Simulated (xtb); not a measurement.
# C3H4O2 (2-oxetanone) at PTB

Aim: the response to a field of C3H4O2 (2-oxetanone). 

The calculation is run with xtb 6.7.1 later snapshot.

1 further run of the same task is left out (set aside as unsound or not needed).

**What was measured.**

From NIST CCCBDB, for the gas: dipole moment 4.18 D.

How close the calculation comes is told below.

### 1 The structure to begin with

The species is C3H4O2 (9 atoms), meant as a singlet with charge 0. As SMILES, `O=C1CCO1`. The coordinates come from a PBE0-D4/def2-TZVP relaxation.

Bond lengths: O1–C2 1.183 Å, C2–C3 1.518 Å, C3–C4 1.525 Å, C2–O5 1.364 Å, C4–O5 1.455 Å, C3–H6 1.089 Å, C3–H7 1.089 Å, C4–H8 1.090 Å, C4–H9 1.090 Å. Some angles: O1–C2–C3 138.0°, O1–C2–O5 127.8°, C3–C2–O5 94.2°, C2–C3–C4 83.5°, C3–C4–O5 90.4°, C2–O5–C4 91.9°, C2–C3–H6 114.0°, C2–C3–H7 113.9°, C4–C3–H6 116.7°, C4–C3–H7 116.7°.

### 2 The response to a field at PTB

Input file .CHRG:

```
0
```

Input file .UHF:

```
0
```

Input file struc.xyz:

```xyz
9
start
O     -0.260390     0.465310    -2.282850
C     -0.252220     0.226590    -1.124240
C      0.770770     0.020660    -0.021540
C     -0.464540    -0.184870     0.848780
O     -1.325040     0.034850    -0.303280
H      1.413500    -0.845800    -0.170900
H      1.376610     0.900810     0.189430
H     -0.610920    -1.186870     1.251040
H     -0.647770     0.569320     1.613550
```

Command:

```
xtb --ptb --alpha -- struc.xyz > run.log 2> xtb.err
```

What it wrote:

```text
* xtb version 6.7.1
   ID    Z sym.   atoms
    1    8 O      1, 5
    2    6 C      2-4
    3    1 H      6-9

           -------------------------------------------------
          |                Calculation Setup                |
           -------------------------------------------------

          program call               : xtb --ptb --alpha -- struc.xyz
          coordinate file            : struc.xyz
          omp threads                :                     1

           -------------------------------------------------
          |                      P T B                      |
           -------------------------------------------------

                              @@@ @

          ...................................................
          :                      SETUP                      :
          :.................................................:
          :  # atomic orbitals                  85          :
          :  # shells                           37          :
          :  # electrons                        28          :
          :  # open shells                       0          :
          :  max. iterations                     2          :
          :  Hamiltonian                       PTB          :
          :  PC potential                    false          :
          :  electronic temp.          300.0000000     K    :
          :  -> integral cutoff          0.2500000E+02      :
          :  verbosity level                     2          :
          ...................................................

          --- Calculation progress: ---
              1st iteration...
              2nd iteration...
          --- Two-step SCF done. ---

           -------------------------------------------------
          |                Property Printout                |
           -------------------------------------------------

    * Orbital Energies and Occupations

         #    Occupation            Energy/Eh            Energy/eV
      -------------------------------------------------------------
         1        2.0000           -1.3436688             -36.5631
         2        2.0000           -1.1587493             -31.5312
         3        2.0000           -0.9004748             -24.5032
         4        2.0000           -0.7893327             -21.4788
         5        2.0000           -0.6760775             -18.3970
         6        2.0000           -0.6244600             -16.9924
         7        2.0000           -0.6226599             -16.9434
         8        2.0000           -0.5906247             -16.0717
         9        2.0000           -0.5162408             -14.0476
        10        2.0000           -0.5049588             -13.7406
        11        2.0000           -0.5039391             -13.7129
        12        2.0000           -0.4921493             -13.3921
        13        2.0000           -0.4313675             -11.7381
        14        2.0000           -0.3933675             -10.7041 (HOMO)
        15                          0.1022788               2.7831 (LUMO)
        16                          0.1870929               5.0911
        17                          0.1926832               5.2432
        18                          0.2176102               5.9215
        19                          0.2392714               6.5109
        20                          0.3034663               8.2577
        21                          0.3363361               9.1522
        22                          0.3592344               9.7753
        23                          0.4044582              11.0059
        24                          0.4083082              11.1106
        25                          0.4443514              12.0914
       ...                                ...                  ...
        85                        377.6436922           10276.2079
      -------------------------------------------------------------
                  HL-Gap            0.4956462 Eh           13.4872 eV
             Fermi-level            0.0000000 Eh            0.0000 eV

    * Atomic partial charges (q)     Shell populations (p)
    ------------------------------------------------------------------------------------
      #  sym   q                     1          2          3          4          5
    ------------------------------------------------------------------------------------
      1  O    -0.13059               1.14003    0.40082    3.39648    1.12322    0.07004
      2  C     0.00164               0.55167    0.21846    1.94850    0.57927    0.70046
      3  C    -0.07268               0.55095    0.26338    2.21556    0.79499    0.24781
      4  C    -0.00353               0.54480    0.26148    2.11941    0.71800    0.35983
      5  O    -0.02136               1.10756    0.36825    3.37704    1.07519    0.09332
      6  H     0.06214               0.66117    0.13165    0.14504
      7  H     0.06215               0.66116    0.13165    0.14503
      8  H     0.05119               0.67961    0.13601    0.13320
      9  H     0.05104               0.67971    0.13605    0.13319
    ------------------------------------------------------------------------------------
      total:   0.00000

Wiberg/Mayer (AO) data.
largest (>0.10) Wiberg bond orders for each atom

 ---------------------------------------------------------------------------
     #   Z sym  total        # sym  WBO       # sym  WBO       # sym  WBO
 ---------------------------------------------------------------------------
     1   8      2.133 --     2      1.960
     2   6      4.048 --     1      1.960     5      1.123     3      0.940
     3   6      3.934 --     4      0.996     7      0.977     6      0.977
                             2      0.940
     4   6      3.959 --     3      0.996     8      0.983     9      0.983
                             5      0.946
     5   8      2.195 --     2      1.123     4      0.946
     6   1      1.008 --     3      0.977
     7   1      1.008 --     3      0.977
     8   1      1.001 --     4      0.983
     9   1      1.001 --     4      0.983
 ---------------------------------------------------------------------------

Topologies differ in total number of bonds
Writing topology from bond orders to xtbtopo.mol

 --------------------------------------
    Molecular dipole moment (a.u.)
    X        Y        Z
 --------------------------------------
    0.6636  -0.3052   1.5445
 --------------------------------------
    Total dipole moment (a.u. / Debye):
    1.7085   4.3426

 --------------------------------------
    Molecular quadrupole tensor: (a.u.)
         X         Y         Z
    X    0.1970
    Y    0.6362    5.2074
    Z   -4.4020    5.4508   -5.4044

 --------------------------------------
    Numerical polarizability tensor: (a.u.)
         X         Y         Z
    X   35.4131    0.3539   -1.1404
    Y    0.3539   30.3452   -2.9236
    Z   -1.1404   -2.9236   43.7929
 --------------------------------------
    Total isotropic dipole polarizability (a.u. / Å³):
   36.5170   5.4113

------------------------------------------------------------------------
------------------------------------------------------------------------
 total:
 * wall-time:     0 d,  0 h,  0 min,  0.032 sec
 *  cpu-time:     0 d,  0 h,  0 min,  0.032 sec
 * ratio c/w:     0.996 speedup
 SCF:
 * wall-time:     0 d,  0 h,  0 min,  0.031 sec
 *  cpu-time:     0 d,  0 h,  0 min,  0.031 sec
 * ratio c/w:     0.996 speedup
```

Standard error:

```text
normal termination of xtb
```

Run time: 0.046 s. Hardware: 1 thread of Arm Neoverse V1, shared host.

### 3 What came out

Level: PTB.

| quantity | value |
| --- | --- |
| dipole moment | 4.34 D |
| HOMO energy | -10.70 eV |
| LUMO energy | 2.78 eV |
| HOMO–LUMO gap | 13.49 eV |
| mean static polarisability | 36.5 bohr³ |

Experiment gives 4.18 D for the dipole moment (NIST CCCBDB), so the computed value is 0.16 D (4 %) too high.
